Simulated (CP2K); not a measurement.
**C2H5Cl (chloroethane) at PBE/DZVP-MOLOPT-SR-GTH (core potential)**

What is the vertical ionisation energy of C2H5Cl (chloroethane) at PBE/DZVP-MOLOPT-SR-GTH (core potential)? 

The results are computed with CP2K 2026.2.

2 further runs of the same task are left out: 1 that didn't finish, 1 set aside as unsound or not needed.

**Measured values to compare with.**

NIST CCCBDB quotes, for the gas: dipole moment 2.05 D.

The results are compared with them further down.

### Step 1. Starting point

C2H5Cl has 8 atoms, charge 0, and is taken as a singlet. SMILES: `CCCl`. The coordinates come from a PBE0-D4/def2-TZVP relaxation.

Bond lengths: C1–C2 1.507 Å, C2–Cl3 1.788 Å, C1–H4 1.094 Å, C1–H5 1.091 Å, C1–H6 1.091 Å, C2–H7 1.089 Å, C2–H8 1.089 Å. Some angles: C1–C2–Cl3 111.4°, C1–C2–H7 111.9°, C1–C2–H8 111.9°, Cl3–C2–H7 106.3°, Cl3–C2–H8 106.3°, C2–C1–H4 109.6°, C2–C1–H5 111.0°, C2–C1–H6 111.0°, H7–C2–H8 108.7°, H4–C1–H5 108.4°.

### Step 2. The energy at PBE/DZVP-MOLOPT-SR-GTH (core potential)

Input file job.inp:

```
&GLOBAL
  PROJECT job
  RUN_TYPE ENERGY
  PRINT_LEVEL MEDIUM
&END GLOBAL

&FORCE_EVAL
  METHOD Quickstep
  &DFT
    BASIS_SET_FILE_NAME BASIS_MOLOPT
    POTENTIAL_FILE_NAME GTH_POTENTIALS
    &QS
      METHOD GPW
      EPS_DEFAULT 1.0E-10
    &END QS
    ! real-space grids
    &MGRID
      CUTOFF 400
      REL_CUTOFF 50
      NGRIDS 4
    &END MGRID
    &POISSON
      PERIODIC NONE
      POISSON_SOLVER MULTIPOLE
    &END POISSON
    &SCF
      SCF_GUESS ATOMIC
      EPS_SCF 1.0E-06
      MAX_SCF 80
      ADDED_MOS 10
      &DIAGONALIZATION
        ALGORITHM STANDARD
      &END DIAGONALIZATION
      &MIXING
        METHOD BROYDEN_MIXING
        ALPHA 0.2
        NBUFFER 4
      &END MIXING
    &END SCF
    &XC
      &XC_FUNCTIONAL PBE
      &END XC_FUNCTIONAL
    &END XC
    &PRINT
      &MOMENTS
        PERIODIC F
        REFERENCE COM
        MAX_MOMENT 1
      &END MOMENTS
      &MO ON
        ENERGIES T
        OCCUPATION_NUMBERS T
        NDIGITS 6
        &EACH
          QS_SCF 0
        &END EACH
        ADD_LAST NUMERIC
      &END MO
      &HIRSHFELD OFF
      &END HIRSHFELD
    &END PRINT
  &END DFT
  ! atoms, cell and kinds
  &SUBSYS
    &CELL
      ABC 10.3 9.7 9.1
      PERIODIC NONE
    &END CELL
    &COORD
      UNIT bohr
      C     -0.8371676     1.1070016    -0.5876670
      C      0.5235486    -1.1700239     0.4481108
      Cl     3.5277596    -0.3296816     1.7451243
      H     -2.6632099     0.5283296    -1.3647035
      H      0.2552075     2.0011255    -2.0902639
      H     -1.1727451     2.5039438     0.8909870
      H      0.8976577    -2.5719551    -1.0124019
      H     -0.5310508    -2.0687210     1.9708332
    &END COORD
    &TOPOLOGY
      &CENTER_COORDINATES
      &END CENTER_COORDINATES
    &END TOPOLOGY
    &KIND C
      BASIS_SET DZVP-MOLOPT-SR-GTH-q4
      POTENTIAL GTH-PBE-q4
    &END KIND
    &KIND Cl
      BASIS_SET DZVP-MOLOPT-SR-GTH-q7
      POTENTIAL GTH-PBE-q7
    &END KIND
    &KIND H
      BASIS_SET DZVP-MOLOPT-SR-GTH-q1
      POTENTIAL GTH-PBE-q1
    &END KIND
  &END SUBSYS
&END FORCE_EVAL
```

Command:

```sh
$ OMP_NUM_THREADS=1 cp2k.psmp -i job.inp -o job.out
```

The program printed:

```text
CP2K| version string:                                       CP2K version 2026.2
[...]
 GLOBAL| Method name                                                        CP2K
[...]
 GLOBAL| Run type                                                         ENERGY
[...]
 DFT| Spin restricted Kohn-Sham (RKS) calculation                            RKS
 DFT| Multiplicity                                                             1
[...]
 DFT| Charge                                                                   0
[...]
 FUNCTIONAL| PBE:
 QS| Method:                                                                 GPW
[...]
 QS| Density cutoff [a.u.]:                                                200.0
[...]
 QS| Relative density cutoff [a.u.]:                                        25.0
[...]
                             - Atoms:                                          8
[...]
                             - Spherical basis functions:                     64
[...]
 Number of electrons:                                                         20
[...]
     1 NoMix/Diag. 0.20E+00    0.9     0.91439944       -28.5904423135 -2.86E+01
[...]
    24 Broy./Diag. 0.20E+00    1.0     0.00000052       -29.3393639994  1.83E-06
  *** SCF run converged in    24 steps ***
[...]
  Overlap energy of the core charge distribution:               0.00000154365865
  Self energy of the core charge distribution:                -67.43615344524331
  Core Hamiltonian energy:                                     18.67660448127561
  Hartree energy:                                              27.63664215443576
  Exchange-correlation energy:                                 -8.21645873353083
  Total energy:                                               -29.33936399940411
[...]
                     Mulliken Population Analysis
 #  Atom  Element  Kind  Atomic population                           Net charge
       1     C        1          4.249930                             -0.249930
       2     C        1          4.161351                             -0.161351
       3     Cl       2          7.059487                             -0.059487
       4     H        3          0.908225                              0.091775
       5     H        3          0.909637                              0.090363
       6     H        3          0.909871                              0.090129
       7     H        3          0.900657                              0.099343
       8     H        3          0.900843                              0.099157
 # Total charge                             20.000000                 -0.000000
[...]
  Dipole moment [Debye]
    X= -0.1704869E+01 Y= -0.2466863E+00 Z= -0.7802295E+00  Total=      1.8910817
 ENERGY| Total FORCE_EVAL ( QS ) energy [hartree]            -29.339363999404107
[...]
```

It took 26 s on 1 thread of Arm Neoverse V2, shared host; peak memory 1.1 GiB.

### Step 3. The doublet cation, same level

Input file mol.inp:

```
&GLOBAL
    PROJECT mol
    RUN_TYPE ENERGY
    PRINT_LEVEL MEDIUM
&END GLOBAL

&FORCE_EVAL
    METHOD Quickstep
    &DFT
        BASIS_SET_FILE_NAME BASIS_MOLOPT
        POTENTIAL_FILE_NAME GTH_POTENTIALS
        CHARGE 1
        MULTIPLICITY 2
        UKS T
        &QS
            METHOD GPW
            EPS_DEFAULT 1.0E-10
        &END QS
        &MGRID
            CUTOFF 400
            REL_CUTOFF 50
            NGRIDS 4
        &END MGRID
        &POISSON
            PERIODIC NONE
            POISSON_SOLVER MULTIPOLE
        &END POISSON
        &SCF
            SCF_GUESS ATOMIC
            EPS_SCF 1.0E-06
            MAX_SCF 40
            &OT
                MINIMIZER DIIS
                PRECONDITIONER FULL_ALL
            &END OT
            &OUTER_SCF
                EPS_SCF 1.0E-06
                MAX_SCF 5
            &END OUTER_SCF
        &END SCF
        &XC
            &XC_FUNCTIONAL PBE
            &END XC_FUNCTIONAL
        &END XC
        &PRINT
            &MOMENTS
                PERIODIC F
                REFERENCE COM
                MAX_MOMENT 1
            &END MOMENTS
            &MO_CUBES
                NLUMO 5
                NHOMO -1
                WRITE_CUBE F
            &END MO_CUBES
            &HIRSHFELD OFF
            &END HIRSHFELD
        &END PRINT
    &END DFT
    &SUBSYS
        &CELL
            ABC 10.3 9.7 9.1
            PERIODIC NONE
        &END CELL
        &COORD
            C     -0.443010     0.585800    -0.310980
            C      0.277050    -0.619150     0.237130
            Cl     1.866810    -0.174460     0.923480
            H     -1.409310     0.279580    -0.722170
            H      0.135050     1.058950    -1.106120
            H     -0.620590     1.325030     0.471490
            H      0.475020    -1.361020    -0.535740
            H     -0.281020    -1.094720     1.042920
        &END COORD
        &TOPOLOGY
            &CENTER_COORDINATES
            &END CENTER_COORDINATES
        &END TOPOLOGY
        &KIND C
            BASIS_SET DZVP-MOLOPT-SR-GTH-q4
            POTENTIAL GTH-PBE-q4
        &END KIND
        &KIND Cl
            BASIS_SET DZVP-MOLOPT-SR-GTH-q7
            POTENTIAL GTH-PBE-q7
        &END KIND
        &KIND H
            BASIS_SET DZVP-MOLOPT-SR-GTH-q1
            POTENTIAL GTH-PBE-q1
        &END KIND
    &END SUBSYS
&END FORCE_EVAL
```

Command:

```sh
$ OMP_NUM_THREADS=1 cp2k.psmp mol.inp > mol.out
```

The program printed (excerpt; [...] marks lines left out):

```text
CP2K| version string:                                       CP2K version 2026.2
[...]
 GLOBAL| Method name                                                        CP2K
[...]
 GLOBAL| Run type                                                         ENERGY
[...]
 DFT| Spin unrestricted (spin-polarized) Kohn-Sham calculation               UKS
 DFT| Multiplicity                                                             2
[...]
 DFT| Charge                                                                   1
[...]
 FUNCTIONAL| PBE:
 QS| Method:                                                                 GPW
[...]
 QS| Density cutoff [a.u.]:                                                200.0
[...]
 QS| Relative density cutoff [a.u.]:                                        25.0
[...]
                             - Atoms:                                          8
[...]
                             - Spherical basis functions:                     64
[...]
 Number of electrons:                                                         10
[...]
     1 OT DIIS     0.15E+00    1.5     0.15159686       -26.1440571920 -2.61E+01
[...]
     1 OT DIIS     0.15E+00    3.1     0.00000081       -28.9505538109 -1.72E-08
  *** SCF run converged in     1 steps ***
[...]
  Overlap energy of the core charge distribution:               0.00000154365881
  Self energy of the core charge distribution:                -67.43615344524331
  Core Hamiltonian energy:                                     18.25162566056400
  Hartree energy:                                              28.09104236520709
  Exchange-correlation energy:                                 -7.85706993513265
  Total energy:                                               -28.95055381094606
[...]
                     Mulliken Population Analysis
 #  Atom  Element  Kind  Atomic population (alpha,beta) Net charge  Spin moment
       1     C        1         2.090305     2.046597    -0.136903     0.043708
       2     C        1         2.060156     1.993093    -0.053248     0.067063
       3     Cl       2         3.584763     2.919843     0.495394     0.664920
       4     H        3         0.434983     0.437458     0.127560    -0.002475
[...]
  Dipole moment [Debye]
    X= -0.1859419E+01 Y= -0.6005322E+00 Z= -0.7955188E+00  Total=      2.1097227
[...]
 HOMO - LUMO gap [eV] :    0.172125
 ENERGY| Total FORCE_EVAL ( QS ) energy [hartree]            -28.950553810946062
[...]
```

It took 2.1 min on 1 thread of Arm Neoverse V2, shared host; peak memory 0.95 GiB.

### Step 4. Outcome

At PBE/DZVP-MOLOPT-SR-GTH (core potential):

| quantity | value |
| --- | --- |
| singlet C2H5Cl: total energy | -29.33936 Eh |
| singlet C2H5Cl: dipole moment | 1.89 D |
| singlet C2H5Cl: HOMO energy | -6.72 eV |
| singlet C2H5Cl: LUMO energy | 0.11 eV |
| singlet C2H5Cl: HOMO–LUMO gap | 6.82 eV |
| doublet cation: total energy | -28.95055 Eh |
| doublet cation: HOMO energy (highest over α and β) | -14.41 eV |
| doublet cation: LUMO energy (lowest over α and β) | -14.24 eV |
| doublet cation: ⟨S²⟩ | 0.752 |
| vertical ionisation energy (to the doublet cation) | 10.580 eV |

In words: Removing an electron at fixed nuclei costs 10.58 eV (244 kcal/mol). The negative HOMO energy of the first species, 6.72 eV, lies 3.86 eV below that difference. At PBE/DZVP-MOLOPT-SR-GTH: The measured dipole moment is 2.05 D (NIST CCCBDB); the computed value is 0.16 D (8 %) too low.
